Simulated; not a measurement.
# SiNH2 (quartet): wB97M-V, B2PLYP, RPA-PBE over vertical spin and charge gaps and displaced geometries, cc-pVDZ

How well do these functionals follow the top wave-function level for SiNH2 (quartet) over vertical spin and charge gaps and displaced geometries?

Computed with an electronic-structure code, Gaussian basis. Level: cc-pVDZ, all electrons in the functionals, frozen cores in the correlation of double hybrids and RPA.

The runs, in order: wB97M-V, B2PLYP, RPA-PBE, at charge 0, quartet; charge 0, doublet; charge 0, sextet; charge 1, triplet; charge 1, quintet; displaced geometry v1; displaced geometry v2.

37 further runs of the same task are left out: 10 for a known fault of the program, 13 that didn't finish, 14 set aside as unsound or not needed.

### 1 The system

The geometry is a PBE0/def2-TZVP stationary point (not a proven minimum).

4 atoms, charge 0, spin multiplicity 4.

Atoms are counted from 1 here; the program's logs count them from 0.

Bond lengths: Si1–N2 1.803 Å, Si1–H3 1.495 Å, N2–H4 1.024 Å. Angles: N2–Si1–H3 111.4°, Si1–N2–H4 113.2°.

No dispersion term is added; wB97M-V holds VV10 nonlocal correlation.

The geometry shown and the zero of energy belong to the point charge 0, quartet. The yardstick, UCCSDT(Q), and other wave-function levels (R restricted, U unrestricted, valence and pair active spaces) come from earlier runs.

### 2 wB97M-V, charge 0, quartet

in.yaml

```yaml
crystal:
  periodic: [false, false, false]
  atoms:
    - {symbol: Si, position_ang: [0.009460, -0.103752, 0.602203]}
    - {symbol: N, position_ang: [-0.087242, 0.144329, -1.180713]}
    - {symbol: H, position_ang: [0.265634, 1.182906, 1.319057]}
    - {symbol: H, position_ang: [0.683123, -0.297565, -1.691380]}
basis:
  gaussian: {orbitals: cc-pVDZ}
magnetization: {spin_polarized: true, initial_magnetization: 3}
hamiltonian: {xc: {name: wB97M-V}}
output: {orbitals: {seedname: orbitals}}
```

Started as:

```
> dft run in.yaml --threads 1 --pin off --events-out ev --progress --plain --max-ram 2393MiB
```

The program printed, cut to the lines that bear on the results:

```text
Functional definition: wB97M-V
  name "wB97M-V"
  cite "Mardirossian & Head-Gordon, J. Chem. Phys. 144, 214110 (2016) doi:10.1063/1.4952647"
  cite "Becke, J. Chem. Phys. 107, 8554 (1997) doi:10.1063/1.475007"
  cite "Vydrov & Van Voorhis, J. Chem. Phys. 133, 244103 (2010) doi:10.1063/1.3521275"
  # Of w^i u^j: cxij and so on, Table III.
[...]
  gx(w, u) = 1 - cx + cx01*u + cx10*w
  gss(w, u) = css00 + css04*u^4 + css10*w + css20*w^2 + css43*w^4*u^3
  gos(w, u) = cos00 + cos10*w + (cos20 + cos21*u)*w^2 + (cos60 + cos61*u)*w^6
[...]
      + integral(e_c_pw_mod_opposite_spin*gos(b97_w_opposite, b97_u_opposite)) + vv10(b, c)
407 factors; integrals over basis functions are off by at most 1.2e-3 eV
133 factors; integrals over basis functions are off by at most 8.0e-6 eV
[...]
mean field -9393.89201403 eV, -345.2191641068 hartree, gradient 1.7e-5 eV, S^2 3.755291; 2 other end points of the search recorded, 0 dependent functions left out
reference -9393.89204354 eV, -345.2191651913 hartree; 13, 10 occupied and 29, 32 virtual orbitals, 407 factors
Total energy: -9393.89204354 eV, -345.2191651913 hartree
```

It took 10 s on 1 thread of Intel Xeon at 2.50GHz, shared host.

From the report: ⟨S²⟩ of the determinant 3.755 (pure quartet: 3.75).

### 3 wB97M-V, charge 0, doublet

Changes to in.yaml since step 2:

```diff
@@ -9,4 +9,4 @@
   gaussian: {orbitals: cc-pVDZ}
-magnetization: {spin_polarized: true, initial_magnetization: 3}
+magnetization: {spin_polarized: true, initial_magnetization: 1}
 hamiltonian: {xc: {name: wB97M-V}}
-output: {orbitals: {seedname: orbitals}}
+output: {forces: true, orbitals: {seedname: orbitals}}
```

Same command.

The program printed, cut to the lines that bear on the results:

```text
Functional definition: wB97M-V
  name "wB97M-V"
  cite "Mardirossian & Head-Gordon, J. Chem. Phys. 144, 214110 (2016) doi:10.1063/1.4952647"
  cite "Becke, J. Chem. Phys. 107, 8554 (1997) doi:10.1063/1.475007"
  cite "Vydrov & Van Voorhis, J. Chem. Phys. 133, 244103 (2010) doi:10.1063/1.3521275"
  # Of w^i u^j: cxij and so on, Table III.
[...]
  gx(w, u) = 1 - cx + cx01*u + cx10*w
  gss(w, u) = css00 + css04*u^4 + css10*w + css20*w^2 + css43*w^4*u^3
  gos(w, u) = cos00 + cos10*w + (cos20 + cos21*u)*w^2 + (cos60 + cos61*u)*w^6
[...]
      + integral(e_c_pw_mod_opposite_spin*gos(b97_w_opposite, b97_u_opposite)) + vv10(b, c)
407 factors; integrals over basis functions are off by at most 1.2e-3 eV
133 factors; integrals over basis functions are off by at most 8.0e-6 eV
[...]
mean field -9395.94723139 eV, -345.2946919520 hartree, gradient 3.8e-5 eV, S^2 0.769134; 2 other end points of the search recorded, 0 dependent functions left out
[...]
reference -9395.94726184 eV, -345.2946930709 hartree; 12, 11 occupied and 30, 31 virtual orbitals, 407 factors
Total energy: -9395.94726184 eV, -345.2946930709 hartree
Atom 0 at     0.009460    -0.103752     0.602203 Å, force    -0.227688    -0.767902    -2.829457 eV/Å
Atom 1 at    -0.087242     0.144329    -1.180713 Å, force     0.287575     0.253148     3.252559 eV/Å
Atom 2 at     0.265634     1.182906     1.319057 Å, force    -0.060911     0.789291    -0.097783 eV/Å
Atom 3 at     0.683123    -0.297565    -1.691380 Å, force     0.001024    -0.274537    -0.325318 eV/Å
Dipole moment:     0.267010    -0.029069     0.163982 e Å
```

Wall time 12 s (1 thread of Intel Xeon at 2.50GHz, shared host).

From the report: ⟨S²⟩ of the determinant 0.769 (pure doublet: 0.75).

From charge 0, quartet: -198.3 kJ/mol.

### 4 wB97M-V, charge 0, sextet

Changes to in.yaml since step 3:

```diff
@@ -9,3 +9,3 @@
   gaussian: {orbitals: cc-pVDZ}
-magnetization: {spin_polarized: true, initial_magnetization: 1}
+magnetization: {spin_polarized: true, initial_magnetization: 5}
 hamiltonian: {xc: {name: wB97M-V}}
```

Launched as before.

The program printed, cut to the lines that bear on the results:

```text
Functional definition: wB97M-V
  name "wB97M-V"
  cite "Mardirossian & Head-Gordon, J. Chem. Phys. 144, 214110 (2016) doi:10.1063/1.4952647"
  cite "Becke, J. Chem. Phys. 107, 8554 (1997) doi:10.1063/1.475007"
  cite "Vydrov & Van Voorhis, J. Chem. Phys. 133, 244103 (2010) doi:10.1063/1.3521275"
  # Of w^i u^j: cxij and so on, Table III.
[...]
  gx(w, u) = 1 - cx + cx01*u + cx10*w
  gss(w, u) = css00 + css04*u^4 + css10*w + css20*w^2 + css43*w^4*u^3
  gos(w, u) = cos00 + cos10*w + (cos20 + cos21*u)*w^2 + (cos60 + cos61*u)*w^6
[...]
      + integral(e_c_pw_mod_opposite_spin*gos(b97_w_opposite, b97_u_opposite)) + vv10(b, c)
407 factors; integrals over basis functions are off by at most 1.2e-3 eV
133 factors; integrals over basis functions are off by at most 8.0e-6 eV
[...]
mean field -9386.83226021 eV, -344.9597229394 hartree, gradient 4.3e-5 eV, S^2 8.753823; 0 other end points of the search recorded, 0 dependent functions left out
[...]
reference -9386.83228975 eV, -344.9597240250 hartree; 14, 9 occupied and 28, 33 virtual orbitals, 407 factors
Total energy: -9386.83228975 eV, -344.9597240250 hartree
Atom 0 at     0.009460    -0.103752     0.602203 Å, force    -0.516936    -0.337232     6.152203 eV/Å
Atom 1 at    -0.087242     0.144329    -1.180713 Å, force    -1.456246     0.776338    -3.919089 eV/Å
Atom 2 at     0.265634     1.182906     1.319057 Å, force     0.240022     0.041851     0.194802 eV/Å
Atom 3 at     0.683123    -0.297565    -1.691380 Å, force     1.733160    -0.480956    -2.427916 eV/Å
Dipole moment:    -0.016607     0.051176    -0.470376 e Å
```

It took 11 s on 1 thread of Intel Xeon at 2.50GHz, shared host.

From the report: ⟨S²⟩ of the determinant 8.754 (pure sextet: 8.75).

From charge 0, quartet: +681.2 kJ/mol.

### 5 wB97M-V, charge 1, triplet

Changes to in.yaml since step 4:

```diff
@@ -9,4 +9,5 @@
   gaussian: {orbitals: cc-pVDZ}
-magnetization: {spin_polarized: true, initial_magnetization: 5}
+total_charge: 1
+magnetization: {spin_polarized: true, initial_magnetization: 2}
 hamiltonian: {xc: {name: wB97M-V}}
-output: {forces: true, orbitals: {seedname: orbitals}}
+output: {orbitals: {seedname: orbitals}}
```

Launched as before.

The program printed, cut to the lines that bear on the results:

```text
Functional definition: wB97M-V
  name "wB97M-V"
  cite "Mardirossian & Head-Gordon, J. Chem. Phys. 144, 214110 (2016) doi:10.1063/1.4952647"
  cite "Becke, J. Chem. Phys. 107, 8554 (1997) doi:10.1063/1.475007"
  cite "Vydrov & Van Voorhis, J. Chem. Phys. 133, 244103 (2010) doi:10.1063/1.3521275"
  # Of w^i u^j: cxij and so on, Table III.
[...]
  gx(w, u) = 1 - cx + cx01*u + cx10*w
  gss(w, u) = css00 + css04*u^4 + css10*w + css20*w^2 + css43*w^4*u^3
  gos(w, u) = cos00 + cos10*w + (cos20 + cos21*u)*w^2 + (cos60 + cos61*u)*w^6
[...]
      + integral(e_c_pw_mod_opposite_spin*gos(b97_w_opposite, b97_u_opposite)) + vv10(b, c)
407 factors; integrals over basis functions are off by at most 1.2e-3 eV
133 factors; integrals over basis functions are off by at most 8.0e-6 eV
[...]
mean field -9386.75929914 eV, -344.9570416696 hartree, gradient 4.9e-5 eV, S^2 2.013442; 2 other end points of the search recorded, 0 dependent functions left out
reference -9386.75932954 eV, -344.9570427867 hartree; 12, 10 occupied and 30, 32 virtual orbitals, 407 factors
Total energy: -9386.75932954 eV, -344.9570427867 hartree
```

Run time: 11 s. Hardware: 1 thread of Intel Xeon at 2.50GHz, shared host.

From the report: ⟨S²⟩ of the determinant 2.013 (pure triplet: 2.00).

From charge 0, quartet: +688.2 kJ/mol.

### 6 wB97M-V, charge 1, quintet

Changes to in.yaml since step 5:

```diff
@@ -10,4 +10,4 @@
 total_charge: 1
-magnetization: {spin_polarized: true, initial_magnetization: 2}
+magnetization: {spin_polarized: true, initial_magnetization: 4}
 hamiltonian: {xc: {name: wB97M-V}}
-output: {orbitals: {seedname: orbitals}}
+output: {forces: true, orbitals: {seedname: orbitals}}
```

The command is unchanged.

The program printed, cut to the lines that bear on the results:

```text
Functional definition: wB97M-V
  name "wB97M-V"
  cite "Mardirossian & Head-Gordon, J. Chem. Phys. 144, 214110 (2016) doi:10.1063/1.4952647"
  cite "Becke, J. Chem. Phys. 107, 8554 (1997) doi:10.1063/1.475007"
  cite "Vydrov & Van Voorhis, J. Chem. Phys. 133, 244103 (2010) doi:10.1063/1.3521275"
  # Of w^i u^j: cxij and so on, Table III.
[...]
  gx(w, u) = 1 - cx + cx01*u + cx10*w
  gss(w, u) = css00 + css04*u^4 + css10*w + css20*w^2 + css43*w^4*u^3
  gos(w, u) = cos00 + cos10*w + (cos20 + cos21*u)*w^2 + (cos60 + cos61*u)*w^6
[...]
      + integral(e_c_pw_mod_opposite_spin*gos(b97_w_opposite, b97_u_opposite)) + vv10(b, c)
407 factors; integrals over basis functions are off by at most 1.2e-3 eV
133 factors; integrals over basis functions are off by at most 8.0e-6 eV
[...]
mean field -9382.94697024 eV, -344.8169411663 hartree, gradient 4.3e-5 eV, S^2 6.005991; 0 other end points of the search recorded, 0 dependent functions left out
[...]
reference -9382.94699926 eV, -344.8169422328 hartree; 13, 9 occupied and 29, 33 virtual orbitals, 407 factors
Total energy: -9382.94699926 eV, -344.8169422328 hartree
Atom 0 at     0.009460    -0.103752     0.602203 Å, force    -0.750402    -0.634927     4.234370 eV/Å
Atom 1 at    -0.087242     0.144329    -1.180713 Å, force     0.140675    -0.033972    -2.553016 eV/Å
Atom 2 at     0.265634     1.182906     1.319057 Å, force     0.261888     0.358019    -0.059662 eV/Å
Atom 3 at     0.683123    -0.297565    -1.691380 Å, force     0.347839     0.310880    -1.621691 eV/Å
Dipole moment:     0.172894    -0.038570    -0.425829 e Å
```

Wall time 9.5 s (1 thread of Intel Xeon at 2.50GHz, shared host).

From the report: ⟨S²⟩ of the determinant 6.006 (pure quintet: 6.00).

From charge 0, quartet: +1056.0 kJ/mol.

### 7 wB97M-V, displaced geometry v1

in.yaml

```yaml
crystal:
  periodic: [false, false, false]
  atoms:
    - {symbol: Si, position_ang: [0.009919, -0.099164, 0.607521]}
    - {symbol: N, position_ang: [-0.087616, 0.132775, -1.186548]}
    - {symbol: H, position_ang: [0.313224, 1.230662, 1.270609]}
    - {symbol: H, position_ang: [0.627936, -0.312624, -1.710026]}
basis:
  gaussian: {orbitals: cc-pVDZ}
magnetization: {spin_polarized: true, initial_magnetization: 3}
hamiltonian: {xc: {name: wB97M-V}}
output: {orbitals: {seedname: orbitals}}
```

Launched as before.

The program printed, cut to the lines that bear on the results:

```text
Functional definition: wB97M-V
  name "wB97M-V"
  cite "Mardirossian & Head-Gordon, J. Chem. Phys. 144, 214110 (2016) doi:10.1063/1.4952647"
  cite "Becke, J. Chem. Phys. 107, 8554 (1997) doi:10.1063/1.475007"
  cite "Vydrov & Van Voorhis, J. Chem. Phys. 133, 244103 (2010) doi:10.1063/1.3521275"
  # Of w^i u^j: cxij and so on, Table III.
[...]
  gx(w, u) = 1 - cx + cx01*u + cx10*w
  gss(w, u) = css00 + css04*u^4 + css10*w + css20*w^2 + css43*w^4*u^3
  gos(w, u) = cos00 + cos10*w + (cos20 + cos21*u)*w^2 + (cos60 + cos61*u)*w^6
[...]
      + integral(e_c_pw_mod_opposite_spin*gos(b97_w_opposite, b97_u_opposite)) + vv10(b, c)
408 factors; integrals over basis functions are off by at most 9.7e-4 eV
133 factors; integrals over basis functions are off by at most 8.4e-6 eV
[...]
mean field -9393.85871615 eV, -345.2179404322 hartree, gradient 2.9e-5 eV, S^2 3.755606; 2 other end points of the search recorded, 0 dependent functions left out
reference -9393.85874566 eV, -345.2179415168 hartree; 13, 10 occupied and 29, 32 virtual orbitals, 408 factors
Total energy: -9393.85874566 eV, -345.2179415168 hartree
```

Wall time 10 s (1 thread of Intel Xeon at 2.50GHz, shared host).

From the report: ⟨S²⟩ of the determinant 3.756 (pure quartet: 3.75).

From charge 0, quartet: +3.2 kJ/mol.

### 8 wB97M-V, displaced geometry v2

in.yaml

```yaml
crystal:
  periodic: [false, false, false]
  atoms:
    - {symbol: Si, position_ang: [0.063951, -0.104049, 0.597949]}
    - {symbol: N, position_ang: [-0.197626, 0.152405, -1.173373]}
    - {symbol: H, position_ang: [0.231871, 1.158559, 1.318217]}
    - {symbol: H, position_ang: [0.732468, -0.377182, -1.674006]}
basis:
  gaussian: {orbitals: cc-pVDZ}
magnetization: {spin_polarized: true, initial_magnetization: 3}
hamiltonian: {xc: {name: wB97M-V}}
output: {forces: true, orbitals: {seedname: orbitals}}
```

The command is unchanged.

The program printed, cut to the lines that bear on the results:

```text
Functional definition: wB97M-V
  name "wB97M-V"
  cite "Mardirossian & Head-Gordon, J. Chem. Phys. 144, 214110 (2016) doi:10.1063/1.4952647"
  cite "Becke, J. Chem. Phys. 107, 8554 (1997) doi:10.1063/1.475007"
  cite "Vydrov & Van Voorhis, J. Chem. Phys. 133, 244103 (2010) doi:10.1063/1.3521275"
  # Of w^i u^j: cxij and so on, Table III.
[...]
  gx(w, u) = 1 - cx + cx01*u + cx10*w
  gss(w, u) = css00 + css04*u^4 + css10*w + css20*w^2 + css43*w^4*u^3
  gos(w, u) = cos00 + cos10*w + (cos20 + cos21*u)*w^2 + (cos60 + cos61*u)*w^6
[...]
      + integral(e_c_pw_mod_opposite_spin*gos(b97_w_opposite, b97_u_opposite)) + vv10(b, c)
409 factors; integrals over basis functions are off by at most 1.2e-3 eV
133 factors; integrals over basis functions are off by at most 1.0e-5 eV
[...]
mean field -9393.54017030 eV, -345.2062340885 hartree, gradient 5.5e-5 eV, S^2 3.755866; 2 other end points of the search recorded, 0 dependent functions left out
[...]
reference -9393.54020002 eV, -345.2062351806 hartree; 13, 10 occupied and 29, 32 virtual orbitals, 409 factors
Total energy: -9393.54020002 eV, -345.2062351806 hartree
Atom 0 at     0.063951    -0.104049     0.597949 Å, force    -0.122314    -0.710299     0.554189 eV/Å
Atom 1 at    -0.197626     0.152405    -1.173373 Å, force     2.969319    -1.691053    -2.269040 eV/Å
Atom 2 at     0.231871     1.158559     1.318217 Å, force     0.118253     0.653178     0.354466 eV/Å
Atom 3 at     0.732468    -0.377182    -1.674006 Å, force    -2.965259     1.748174     1.360385 eV/Å
Dipole moment:     0.206587    -0.177907    -0.035678 e Å
```

Wall time 10 s (1 thread of Intel Xeon at 2.50GHz, shared host).

From the report: ⟨S²⟩ of the determinant 3.756 (pure quartet: 3.75).

From charge 0, quartet: +33.9 kJ/mol.

### 9 B2PLYP, charge 0, quartet

in.yaml

```yaml
crystal:
  periodic: [false, false, false]
  atoms:
    - {symbol: Si, position_ang: [0.009460, -0.103752, 0.602203]}
    - {symbol: N, position_ang: [-0.087242, 0.144329, -1.180713]}
    - {symbol: H, position_ang: [0.265634, 1.182906, 1.319057]}
    - {symbol: H, position_ang: [0.683123, -0.297565, -1.691380]}
basis:
  gaussian: {orbitals: cc-pVDZ}
magnetization: {spin_polarized: true, initial_magnetization: 3}
hamiltonian: {xc: {name: B2PLYP}}
correlation: {electrons: outside_noble_gas}
```

Launched as before.

The program printed, cut to the lines that bear on the results:

```text
Functional definition: B2PLYP
  name "B2PLYP"
  cite "Grimme, J. Chem. Phys. 124, 034108 (2006) doi:10.1063/1.2148954"
  cite "Becke, Phys. Rev. A 38, 3098 (1988) doi:10.1103/PhysRevA.38.3098"
  cite "Lee, Yang & Parr, Phys. Rev. B 37, 785 (1988) doi:10.1103/PhysRevB.37.785"
[...]
407 factors; integrals over basis functions are off by at most 1.2e-3 eV
[...]
mean field -9388.51643788 eV, -345.0216153272 hartree, gradient 5.2e-6 eV, S^2 3.760008; 2 other end points of the search recorded, 0 dependent functions left out
6 core orbitals not correlated: weight in the atoms' cores, before any rotation towards them, 1.000 or more for the frozen orbitals, at most 0.000 for the correlated occupied ones
reference -9388.51655610 eV, -345.0216196714 hartree; 7, 4 occupied and 29, 32 virtual orbitals, 407 factors
second order -6.72097103 eV of doubles, -0.00000000 eV of singles
Total energy: -9390.33121827 eV, -345.0883072764 hartree
```

Wall time 3.1 s (1 thread of Intel Xeon at 2.50GHz, shared host).

From the report: ⟨S²⟩ of the determinant 3.760 (pure quartet: 3.75).

### 10 B2PLYP, charge 0, doublet

Changes to in.yaml since step 9:

```diff
@@ -9,3 +9,3 @@
   gaussian: {orbitals: cc-pVDZ}
-magnetization: {spin_polarized: true, initial_magnetization: 3}
+magnetization: {spin_polarized: true, initial_magnetization: 1}
 hamiltonian: {xc: {name: B2PLYP}}
```

Same command.

The program printed, cut to the lines that bear on the results:

```text
Functional definition: B2PLYP
  name "B2PLYP"
  cite "Grimme, J. Chem. Phys. 124, 034108 (2006) doi:10.1063/1.2148954"
  cite "Becke, Phys. Rev. A 38, 3098 (1988) doi:10.1103/PhysRevA.38.3098"
  cite "Lee, Yang & Parr, Phys. Rev. B 37, 785 (1988) doi:10.1103/PhysRevB.37.785"
[...]
407 factors; integrals over basis functions are off by at most 1.2e-3 eV
[...]
mean field -9390.05142655 eV, -345.0780251201 hartree, gradient 5.2e-6 eV, S^2 0.832437; 4 other end points of the search recorded, 0 dependent functions left out
6 core orbitals not correlated: weight in the atoms' cores, before any rotation towards them, 1.000 or more for the frozen orbitals, at most 0.000 for the correlated occupied ones
reference -9390.05154883 eV, -345.0780296138 hartree; 6, 5 occupied and 30, 31 virtual orbitals, 407 factors
second order -7.95049488 eV of doubles, -0.00000000 eV of singles
Total energy: -9392.19818244 eV, -345.1569169442 hartree
```

Wall time 6.5 s (1 thread of Intel Xeon at 2.50GHz, shared host).

From the report: ⟨S²⟩ of the determinant 0.832 (pure doublet: 0.75).

From charge 0, quartet: -180.1 kJ/mol.

### 11 B2PLYP, charge 0, sextet

Changes to in.yaml since step 10:

```diff
@@ -9,3 +9,3 @@
   gaussian: {orbitals: cc-pVDZ}
-magnetization: {spin_polarized: true, initial_magnetization: 1}
+magnetization: {spin_polarized: true, initial_magnetization: 5}
 hamiltonian: {xc: {name: B2PLYP}}
```

Launched as before.

The program printed, cut to the lines that bear on the results:

```text
Functional definition: B2PLYP
  name "B2PLYP"
  cite "Grimme, J. Chem. Phys. 124, 034108 (2006) doi:10.1063/1.2148954"
  cite "Becke, Phys. Rev. A 38, 3098 (1988) doi:10.1103/PhysRevA.38.3098"
  cite "Lee, Yang & Parr, Phys. Rev. B 37, 785 (1988) doi:10.1103/PhysRevB.37.785"
[...]
407 factors; integrals over basis functions are off by at most 1.2e-3 eV
[...]
mean field -9381.80719506 eV, -344.7750552012 hartree, gradient 8.8e-6 eV, S^2 8.755903; 0 other end points of the search recorded, 0 dependent functions left out
6 core orbitals not correlated: weight in the atoms' cores, before any rotation towards them, 1.000 or more for the frozen orbitals, at most 0.000 for the correlated occupied ones
reference -9381.80731524 eV, -344.7750596176 hartree; 8, 3 occupied and 28, 33 virtual orbitals, 407 factors
second order -5.75382623 eV of doubles, -0.00000000 eV of singles
Total energy: -9383.36084832 eV, -344.8321509054 hartree
```

Wall time 2.5 s (1 thread of Intel Xeon at 2.50GHz, shared host).

From the report: ⟨S²⟩ of the determinant 8.756 (pure sextet: 8.75).

From charge 0, quartet: +672.5 kJ/mol.

### 12 B2PLYP, charge 1, triplet

Changes to in.yaml since step 11:

```diff
@@ -9,3 +9,4 @@
   gaussian: {orbitals: cc-pVDZ}
-magnetization: {spin_polarized: true, initial_magnetization: 5}
+total_charge: 1
+magnetization: {spin_polarized: true, initial_magnetization: 2}
 hamiltonian: {xc: {name: B2PLYP}}
```

Launched as before.

The program printed, cut to the lines that bear on the results:

```text
Functional definition: B2PLYP
  name "B2PLYP"
  cite "Grimme, J. Chem. Phys. 124, 034108 (2006) doi:10.1063/1.2148954"
  cite "Becke, Phys. Rev. A 38, 3098 (1988) doi:10.1103/PhysRevA.38.3098"
  cite "Lee, Yang & Parr, Phys. Rev. B 37, 785 (1988) doi:10.1103/PhysRevB.37.785"
[...]
407 factors; integrals over basis functions are off by at most 1.2e-3 eV
[...]
mean field -9381.33755913 eV, -344.7577963992 hartree, gradient 5.0e-6 eV, S^2 2.030185; 3 other end points of the search recorded, 0 dependent functions left out
6 core orbitals not correlated: weight in the atoms' cores, before any rotation towards them, 1.000 or more for the frozen orbitals, at most 0.000 for the correlated occupied ones
reference -9381.33766919 eV, -344.7578004438 hartree; 6, 4 occupied and 30, 32 virtual orbitals, 407 factors
second order -6.62193916 eV of doubles, -0.00000000 eV of singles
Total energy: -9383.12559277 eV, -344.8235054232 hartree
```

It took 4.1 s on 1 thread of Intel Xeon at 2.50GHz, shared host.

From the report: ⟨S²⟩ of the determinant 2.030 (pure triplet: 2.00).

From charge 0, quartet: +695.2 kJ/mol.

(Continued in part 2 of 2.)
